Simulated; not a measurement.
**SiCl+ (triplet): correlated methods under varied settings**

Aim: run SiCl+ (triplet) at one geometry under a spread of methods and options, and see what each costs and gives.

Program: an electronic-structure code, Gaussian basis. Level of theory: the settings change from run to run. These are calculated values, not measurements.

9 further runs of the same task are left out: 3 that didn't finish, 6 set aside as unsound or not needed. Runs told in other sessions of the task aren't counted.

## Step 1: The geometry

The geometry is a PBE0/def2-TZVP stationary point (not a proven minimum) of the parent state, kept for this charge and spin.

2 atoms, charge 1, spin multiplicity 3.

Atoms are counted from 1 here; the program's logs count them from 0.

Bond lengths: Si1–Cl2 2.067 Å.

## Step 2: MP2 on ROHF/6-31++G**

Input file in.yaml:

```yaml
crystal:
  periodic: [false, false, false]
  atoms:
    - {symbol: Si, position_ang: [0.000000, 0.000000, 0.000000]}
    - {symbol: Cl, position_ang: [0.000000, 0.000000, 2.067100]}
basis:
  gaussian: {orbitals: "6-31++G**"}
total_charge: 1
magnetization: {spin_polarized: false, initial_magnetization: 2}
correlation: {method: mp2, electrons: outside_noble_gas}
output: {forces: true}
```

The run is started by

```console
> dft run in.yaml --threads 1 --pin off --events-out ev --progress --plain --max-ram 2393MiB
```

The log of the run:

```text
Functional definition: HF
  name "HF"
  cite "Fock, Z. Phys. 61, 126 (1930) doi:10.1007/BF01340294"
  parent pbe
  exchange = exact_x
  correlation = 0
382 factors; integrals over basis functions are off by at most 1.1e-3 eV
mean field evaluation 1: about -20351.6675 eV, gradient 2.2e1 eV
mean field evaluation 2: about -20351.6927 eV, gradient 2.2e1 eV
mean field evaluation 4: about -20354.1721 eV, gradient 2.3e0 eV
mean field evaluation 8: about -20354.3055 eV, gradient 4.6e-1 eV
mean field evaluation 16: about -20350.2132 eV, gradient 2.4e1 eV
mean field evaluation 32: about -20353.0330 eV, gradient 2.1e-4 eV
mean field evaluation 64: about -20353.0552 eV, gradient 7.3e-1 eV
mean field evaluation 96: about -20353.2437 eV, gradient 2.6e-2 eV
mean field evaluation 128: about -20353.2425 eV, gradient 1.1e-6 eV
mean field -20354.30978179 eV, -748.0070878340 hartree, gradient 2.0e-6 eV, S^2 2.000000; 10 other end points of the search recorded, 0 dependent functions left out
mean field evaluation 160: about -20353.4261 eV, gradient 1.8e0 eV
mean field evaluation 192: about -20351.8274 eV, gradient 1.8e1 eV
10 core orbitals not correlated: weight in the atoms' cores, before any rotation towards them, 1.000 or more for the frozen orbitals, at most 0.000 for the correlated occupied ones
reference -20354.30978179 eV, -748.0070878340 hartree; 6, 4 occupied and 30, 32 virtual orbitals, 382 factors
second order -4.48517957 eV of doubles, -0.04672832 eV of singles
the calculation of the forces begins
Total energy: -20358.84168968 eV, -748.1736323773 hartree
Atom 0 at     0.000000     0.000000     0.000000 Å, force     0.000000     0.000000     1.517322 eV/Å
Atom 1 at     0.000000     0.000000     2.067100 Å, force     0.000000    -0.000000    -1.517322 eV/Å
Dipole moment:     0.000000    -0.000000    -0.935361 e Å
```

It took 2.2 s on 1 thread of Arm Neoverse V1, shared host.

## Step 3: CISD/cc-pVDZ

Input file in.yaml:

```yaml
crystal:
  periodic: [false, false, false]
  atoms:
    - {symbol: Si, position_ang: [0.000000, 0.000000, 0.000000]}
    - {symbol: Cl, position_ang: [0.000000, 0.000000, 2.067100]}
basis:
  gaussian: {orbitals: cc-pVDZ}
total_charge: 1
magnetization: {spin_polarized: false, initial_magnetization: 2}
correlation: {active_space: {ras: {orbitals: [4, 2, 20], electrons: 10, max_holes: 2, max_particles: 2}, fixed_orbitals: true}}
scf: {lower_state_search: off}
```

The command is unchanged.

The log of the run:

```text
Functional definition: HF
  name "HF"
  cite "Fock, Z. Phys. 61, 126 (1930) doi:10.1007/BF01340294"
  parent pbe
  exchange = exact_x
  correlation = 0
these checks for a lower state are left out or cut short: stability, starts, cluster_reference, orbital_swaps, neighbouring_geometries, increment
379 factors; integrals over basis functions are off by at most 1.0e-3 eV
mean field evaluation 1: about -20352.6745 eV, gradient 2.2e1 eV
mean field evaluation 2: about -20352.6783 eV, gradient 2.2e1 eV
mean field evaluation 4: about -20355.2723 eV, gradient 2.3e0 eV
mean field evaluation 8: about -20355.4148 eV, gradient 1.2e-1 eV
mean field -20355.41502621 eV, -748.0477048172 hartree, gradient 1.1e-6 eV, S^2 2.000000; 0 other end points of the search recorded, 0 dependent functions left out
reference -20355.41502621 eV, -748.0477048172 hartree; 16, 14 occupied and 20, 22 virtual orbitals, 379 factors
state -20360.42247865 eV, -748.2317253004 hartree
Total energy: -20360.42247865 eV, -748.2317253004 hartree
Checks for a lower state left out: stability, starts, cluster_reference, orbital_swaps, neighbouring_geometries, increment
```

Wall time 1.2 s (1 thread of Arm Neoverse V1, shared host).

From the report: 14,880 determinants.

## Step 4: BCCD on UHF/def2-SVP

Input file in.yaml:

```yaml
crystal:
  periodic: [false, false, false]
  atoms:
    - {symbol: Si, position_ang: [0.000000, 0.000000, 0.000000]}
    - {symbol: Cl, position_ang: [0.000000, 0.000000, 2.067100]}
basis:
  gaussian: {orbitals: def2-SVP, point_charges: [{charge: 1.00, position_ang: [3.862, -0.723, 0.927]}]}
total_charge: 1
magnetization: {spin_polarized: true, initial_magnetization: 2}
hamiltonian: {pseudopotentials: {relativity: scalar}}
correlation: {method: bccd, electrons: outside_noble_gas}
accuracy: high
scf: {lower_state_search: off}
```

Launched as before.

The log of the run, shortened:

```text
Functional definition: HF
  name "HF"
  cite "Fock, Z. Phys. 61, 126 (1930) doi:10.1007/BF01340294"
  parent pbe
[...]
561 factors; integrals over basis functions are off by at most 3.9e-9 eV
[...]
mean field -20394.37820790 eV, -749.4795753342 hartree, gradient 2.4e-8 eV, S^2 2.016481; 0 other end points of the search recorded, 0 dependent functions left out
10 core orbitals not correlated: weight in the atoms' cores, before any rotation towards them, 1.000 or more for the frozen orbitals, at most 0.000 for the correlated occupied ones
reference -20394.37820790 eV, -749.4795753342 hartree; 6, 4 occupied and 20, 22 virtual orbitals, 561 factors
second order -4.61279594 eV of doubles, -0.00000000 eV of singles
cycle   1  -5.00295105 eV  change   -3.9e-1 eV  update   7.2e-2
[...]
cycle  29  -5.20524623 eV  change  -5.4e-10 eV  update  6.8e-10
Total energy: -20399.58345412 eV, -749.6708646048 hartree
Relativity: scalar
Checks for a lower state left out: stability, starts, cluster_reference, orbital_swaps, neighbouring_geometries, increment
```

Run time: 1.1 s. Hardware: 1 thread of Arm Neoverse V1, shared host.

From the report: ⟨S²⟩ of the determinant 2.016 (pure triplet: 2.00); correlation -5.2052 eV; largest double amplitude 0.07.

## Step 5: BCCD on UHF/STO-3G

Input file in.yaml:

```yaml
crystal:
  periodic: [false, false, false]
  atoms:
    - {symbol: Si, position_ang: [0.000000, 0.000000, 0.000000]}
    - {symbol: Cl, position_ang: [0.000000, 0.000000, 2.067100]}
basis:
  gaussian: {orbitals: STO-3G}
total_charge: 1
magnetization: {spin_polarized: true, initial_magnetization: 2}
correlation: {method: bccd, electrons: valence}
```

Launched as before.

The log of the run, shortened:

```text
Functional definition: HF
  name "HF"
  cite "Fock, Z. Phys. 61, 126 (1930) doi:10.1007/BF01340294"
  parent pbe
[...]
186 factors; integrals over basis functions are off by at most 9.6e-6 eV
[...]
mean field -20132.91433510 eV, -739.8709552355 hartree, gradient 4.0e-6 eV, S^2 2.015603; 10 other end points of the search recorded, 0 dependent functions left out
determinant -20132.91433510 eV, -739.8709552355 hartree, with singles and doubles -20133.85357645 eV, -739.9054717183 hartree
determinant -20131.91138121 eV, -739.8340973597 hartree, with singles and doubles -20132.66471604 eV, -739.8617819043 hartree
determinant -20131.76687496 eV, -739.8287868529 hartree, with singles and doubles -20132.52936936 eV, -739.8568080055 hartree
10 core orbitals not correlated: weight in the atoms' cores, before any rotation towards them, 1.000 or more for the frozen orbitals, at most 0.000 for the correlated occupied ones
reference -20132.91433510 eV, -739.8709552355 hartree; 6, 4 occupied and 2, 4 virtual orbitals, 186 factors
second order -0.58925146 eV of doubles, -0.00000000 eV of singles
cycle   1  -0.92532120 eV  change    1.4e-2 eV  update   1.3e-2
[...]
cycle   9  -0.91475674 eV  change    1.1e-6 eV  update   5.1e-6
Total energy: -20133.82909184 eV, -739.9045719254 hartree
```

It took 0.69 s on 1 thread of Arm Neoverse V1, shared host.

From the report: ⟨S²⟩ of the determinant 2.016 (pure triplet: 2.00); correlation -0.9148 eV; largest double amplitude 0.11.

## Step 6: HF (UHF)/6-31G*

in.yaml, as its differences from that of step 5:

```diff
@@ -6,5 +6,6 @@
 basis:
-  gaussian: {orbitals: STO-3G}
+  gaussian: {orbitals: "6-31G*"}
 total_charge: 1
 magnetization: {spin_polarized: true, initial_magnetization: 2}
-correlation: {method: bccd, electrons: valence}
+hamiltonian: {xc: hf}
+output: {forces: true, orbitals: {seedname: orbitals}}
```

Same command.

The log of the run, shortened:

```text
Functional definition: HF
  name "HF"
  cite "Fock, Z. Phys. 61, 126 (1930) doi:10.1007/BF01340294"
  parent pbe
[...]
329 factors; integrals over basis functions are off by at most 1.1e-3 eV
[...]
mean field -20354.38058048 eV, -748.0096896381 hartree, gradient 8.4e-5 eV, S^2 2.015474; 1 other end points of the search recorded, 0 dependent functions left out
[...]
reference -20354.38058048 eV, -748.0096896381 hartree; 16, 14 occupied and 22, 24 virtual orbitals, 329 factors
Total energy: -20354.38058048 eV, -748.0096896381 hartree
Atom 0 at     0.000000     0.000000     0.000000 Å, force     0.000000    -0.000000     1.387798 eV/Å
Atom 1 at     0.000000     0.000000     2.067100 Å, force     0.000000    -0.000000    -1.387798 eV/Å
Dipole moment:     0.000000    -0.000000    -1.090117 e Å
```

Wall time 0.57 s (1 thread of Arm Neoverse V1, shared host).

From the report: ⟨S²⟩ of the determinant 2.015 (pure triplet: 2.00).

## Step 7: NEVPT4(SD)(8,7)/6-31G*

Input file in.yaml:

```yaml
crystal:
  periodic: [false, false, false]
  atoms:
    - {symbol: Si, position_ang: [0.000000, 0.000000, 0.000000]}
    - {symbol: Cl, position_ang: [0.000000, 0.000000, 2.067100]}
basis:
  gaussian: {orbitals: "6-31G*"}
total_charge: 1
magnetization: {spin_polarized: false, initial_magnetization: 2}
correlation: {method: fic_nevpt4_sd, electrons: outside_noble_gas, active_space: {window: {electrons: 8, orbitals: 7}}}
scf: {lower_state_search: off}
```

Same command.

The log of the run, shortened:

```text
Functional definition: HF
  name "HF"
  cite "Fock, Z. Phys. 61, 126 (1930) doi:10.1007/BF01340294"
  parent pbe
[...]
329 factors; integrals over basis functions are off by at most 1.1e-3 eV
[...]
mean field -20354.28464680 eV, -748.0061641401 hartree, gradient 6.4e-6 eV, S^2 2.000000; 0 other end points of the search recorded, 0 dependent functions left out
reference -20354.28464680 eV, -748.0061641401 hartree; 16, 14 occupied and 22, 24 virtual orbitals, 329 factors
state -20355.32910884 eV, -748.0445474123 hartree
state -20355.32910884 eV, -748.0445474123 hartree; corrected -20359.50849556 eV, -748.1981370414 hartree
Total energy: -20359.50849556 eV, -748.1981370414 hartree
Checks for a lower state left out: stability, starts, cluster_reference, orbital_swaps, neighbouring_geometries, increment
```

Run time: 1.4 s. Hardware: 1 thread of Arm Neoverse V1, shared host.

From the report: 304 determinants; active occupations 2.00, 1.97, 1.96, 1.01, 1.00, 0.03, 0.03.

## Step 8: NEVPT2(8,7)/cc-pVDZ

Input file in.yaml:

```yaml
crystal:
  periodic: [false, false, false]
  atoms:
    - {symbol: Si, position_ang: [0.000000, 0.000000, 0.000000]}
    - {symbol: Cl, position_ang: [0.000000, 0.000000, 2.067100]}
basis:
  gaussian: {orbitals: cc-pVDZ}
total_charge: 1
magnetization: {spin_polarized: false, initial_magnetization: 2}
correlation: {method: sc_nevpt2, electrons: valence, active_space: {window: {electrons: 8, orbitals: 7}}}
```

The command is unchanged.

The log of the run, shortened:

```text
Functional definition: HF
  name "HF"
  cite "Fock, Z. Phys. 61, 126 (1930) doi:10.1007/BF01340294"
  parent pbe
[...]
379 factors; integrals over basis functions are off by at most 1.0e-3 eV
[...]
mean field -20355.41502621 eV, -748.0477048172 hartree, gradient 1.1e-6 eV, S^2 2.000000; 10 other end points of the search recorded, 0 dependent functions left out
reference -20355.41502621 eV, -748.0477048172 hartree; 16, 14 occupied and 20, 22 virtual orbitals, 379 factors
state -20356.48392200 eV, -748.0869860130 hartree
state -20356.48392200 eV, -748.0869860130 hartree; corrected -20360.08086063 eV, -748.2191710698 hartree
Total energy: -20360.08086063 eV, -748.2191710698 hartree
```

Wall time 2.8 s (1 thread of Arm Neoverse V1, shared host).

From the report: 304 determinants; active occupations 2.00, 1.98, 1.97, 1.00, 1.00, 0.03, 0.03.

## Step 9: MRCISD+Q(relaxed)(4,5)/STO-3G

Input file in.yaml:

```yaml
crystal:
  periodic: [false, false, false]
  atoms:
    - {symbol: Si, position_ang: [0.000000, 0.000000, 0.000000]}
    - {symbol: Cl, position_ang: [0.000000, 0.000000, 2.067100]}
basis:
  gaussian: {orbitals: STO-3G}
total_charge: 1
magnetization: {spin_polarized: false, initial_magnetization: 2}
correlation: {method: fic_mrcisd_q_relaxed, electrons: outside_noble_gas, active_space: {window: {electrons: 4, orbitals: 5}}}
scf: {lower_state_search: off}
```

The command is unchanged.

The log of the run, shortened:

```text
Functional definition: HF
  name "HF"
  cite "Fock, Z. Phys. 61, 126 (1930) doi:10.1007/BF01340294"
  parent pbe
[...]
186 factors; integrals over basis functions are off by at most 9.6e-6 eV
[...]
mean field -20132.83411753 eV, -739.8680072942 hartree, gradient 5.1e-6 eV, S^2 2.000000; 0 other end points of the search recorded, 0 dependent functions left out
reference -20132.83411753 eV, -739.8680072942 hartree; 16, 14 occupied and 2, 4 virtual orbitals, 186 factors
state -20133.51742216 eV, -739.8931182761 hartree
contracted CI cycle   1: correlation 0.00000000 eV, 0.0000000000 hartree, residual 2.77e0 eV
contracted CI cycle   2: correlation -0.30526533 eV, -0.0112182940 hartree, residual 1.03e0 eV
contracted CI cycle   3: correlation -0.36886176 eV, -0.0135554198 hartree, residual 4.95e-1 eV
contracted CI cycle   4: correlation -0.38089783 eV, -0.0139977370 hartree, residual 2.26e-1 eV
contracted CI cycle   5: correlation -0.38275398 eV, -0.0140659494 hartree, residual 6.78e-2 eV
contracted CI cycle   6: correlation -0.38295967 eV, -0.0140735082 hartree, residual 2.59e-2 eV
contracted CI cycle   7: correlation -0.38298085 eV, -0.0140742865 hartree, residual 4.82e-3 eV
contracted CI cycle   8: correlation -0.38298150 eV, -0.0140743106 hartree, residual 8.77e-4 eV
state -20133.51742216 eV, -739.8931182761 hartree; corrected -20133.91534314 eV, -739.9077416024 hartree
Total energy: -20133.91534314 eV, -739.9077416024 hartree
Checks for a lower state left out: stability, starts, cluster_reference, orbital_swaps, neighbouring_geometries, increment
```

It took 0.48 s on 1 thread of Arm Neoverse V1, shared host.

From the report: 24 determinants; active occupations 1.95, 1.00, 1.00, 0.03, 0.02.

## Step 10: CCSD(T) on ROHF/cc-pVDZ

Input file in.yaml:

```yaml
crystal:
  periodic: [false, false, false]
  atoms:
    - {symbol: Si, position_ang: [0.000000, 0.000000, 0.000000]}
    - {symbol: Cl, position_ang: [0.000000, 0.000000, 2.067100]}
basis:
  gaussian: {orbitals: cc-pVDZ}
total_charge: 1
magnetization: {spin_polarized: false, initial_magnetization: 2}
correlation: {method: ccsd_t, electrons: outside_noble_gas, diis_vectors: 12}
output: {forces: true}
```

Same command.

The log of the run, shortened:

```text
Functional definition: HF
  name "HF"
  cite "Fock, Z. Phys. 61, 126 (1930) doi:10.1007/BF01340294"
  parent pbe
[...]
379 factors; integrals over basis functions are off by at most 1.0e-3 eV
[...]
mean field -20355.41502621 eV, -748.0477048172 hartree, gradient 1.1e-6 eV, S^2 2.000000; 10 other end points of the search recorded, 0 dependent functions left out
[...]
determinant -20355.41502621 eV, -748.0477048172 hartree, with singles and doubles -20360.73291520 eV, -748.2431336332 hartree
determinant -20354.28261344 eV, -748.0060894158 hartree, with singles and doubles -20359.73557630 eV, -748.2064821044 hartree
determinant -20354.05249955 eV, -747.9976328860 hartree, with singles and doubles -20359.51790647 eV, -748.1984828857 hartree
10 core orbitals not correlated: weight in the atoms' cores, before any rotation towards them, 1.000 or more for the frozen orbitals, at most 0.000 for the correlated occupied ones
reference -20355.41502621 eV, -748.0477048172 hartree; 6, 4 occupied and 20, 22 virtual orbitals, 379 factors
second order -4.66550823 eV of doubles, -0.04717524 eV of singles
cycle   1  -5.31888168 eV  change   -9.9e-4 eV  update   1.5e-3
[...]
cycle   9  -5.32003060 eV  change    1.7e-7 eV  update   1.0e-6
perturbative correction -0.18314553 eV, -0.0067304742 hartree
[...]
Total energy: -20360.91820234 eV, -748.2499428100 hartree
Atom 0 at     0.000000     0.000000     0.000000 Å, force     0.000000     0.000000     0.476136 eV/Å
Atom 1 at     0.000000     0.000000     2.067100 Å, force     0.000000    -0.000000    -0.476136 eV/Å
Dipole moment:     0.000000     0.000000    -0.811560 e Å
```

Wall time 3.3 s (1 thread of Arm Neoverse V1, shared host).

From the report: correlation -5.5032 eV; T1 0.036; largest double amplitude 0.07.

## Step 11: All runs side by side

Where basis and cores are those of an earlier UCCSDT(Q)/cc-pVDZ run (-20360.9636 eV), and the records show the same count of frozen orbitals and kind of state, the miss against it is given; a blank cell means that this couldn't be shown.

```csv
level,correlated,functions,energy (eV),from UCCSDT(Q) (meV),time
MP2 on ROHF/6-31++G**,outside noble gas,46,-20358.8417,,2.2 s
CISD/cc-pVDZ,outside noble gas,36,-20360.4225,541.1,1.2 s
"BCCD on UHF/def2-SVP (beside a point charge, relativity set)",outside noble gas,36,-20399.5835,,1.1 s
BCCD on UHF/STO-3G,valence,18,-20133.8291,,0.69 s
HF (UHF)/6-31G*,,38,-20354.3806,,0.57 s
"NEVPT4(SD)(8,7)/6-31G*",outside noble gas,38,-20359.5085,,1.4 s
"NEVPT2(8,7)/cc-pVDZ",valence,36,-20360.0809,,2.8 s
"MRCISD+Q(relaxed)(4,5)/STO-3G",outside noble gas,18,-20133.9153,,0.48 s
CCSD(T) on ROHF/cc-pVDZ,outside noble gas,36,-20360.9182,45.4,3.3 s
```

## Step 12: What came out

| quantity | value |
| --- | --- |
| runs | 9 |
| quickest | MRCISD+Q(relaxed)(4,5)/STO-3G, 0.48 s |
| slowest | CCSD(T) on ROHF/cc-pVDZ, 3.3 s |

What this shows: Total energies in different bases, with other cores or another treatment of relativity can't be set against each other. CCSD(T) on ROHF/cc-pVDZ took 7 times as long as MRCISD+Q(relaxed)(4,5)/STO-3G; the jobs differ in more than the method. Among the correlated runs with a miss given, it spans +45 to +541 meV.
